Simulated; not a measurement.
KTaO3 (cubic perovskite): measured values beside static-lattice DFT from the program (plane waves, PAW), each functional on its own relaxed cell.

Basis and source of the measured values:
- B₀: temperature not stated; as given in S. Tinte, M. G. Stachiotti, C. O. Rodriguez et al., Physical review. B, Condensed matter (1998), arXiv:cond-mat/9809379
- gap: indirect; temperature not stated; as given in Burak Himmetoglu, Anderson Janotti, Journal of Physics Condensed Matter (2016), arXiv:1601.06205
- ε∞: room temperature; 300 K; as given in Yoshimasa Fujii, Tunetaro Sakudo, Journal of the Physical Society of Japan (1976), doi:10.1143/jpsj.41.888
- C11, C12, C44: temperature not stated; as given in arXiv:2111.11352

| quantity | measured | HSE06 | LDA | PBE | r²SCAN |
|---|---|---|---|---|---|
| B₀ (GPa) | 220 | 212 | 218 | 188 | 209 |
| gap (eV) | 3.64 | 3.58 | 2.13 | 2.16 | 2.63 |
| ε∞ | 4.59 | – | 5.45 | 5.41 | – |
| C11 (GPa) | 431 | – | 490 | 415 | – |
| C12 (GPa) | 103 | – | 82.1 | 75.1 | – |
| C44 (GPa) | 109 | – | 101 | 98.5 | – |
| gap with spin–orbit coupling (eV) | 3.64 | – | – | 2.02 | 2.48 |

Where the basis is not the static lattice, differences also hold thermal and zero-point effects, which the calculations leave out.

Unstable at this level: KTaO3, cubic perovskite with PBE. All cells were relaxed under the symmetry of their starts (and spin orders); stability against distortions was not tested throughout. Rows with no word on spin ran without spin polarisation. Scalar-relativistic: spin–orbit coupling is off unless named, which matters more the heavier the elements.

Potentials: the later of the program's two PAW sets.

The program is a plane-wave DFT code.
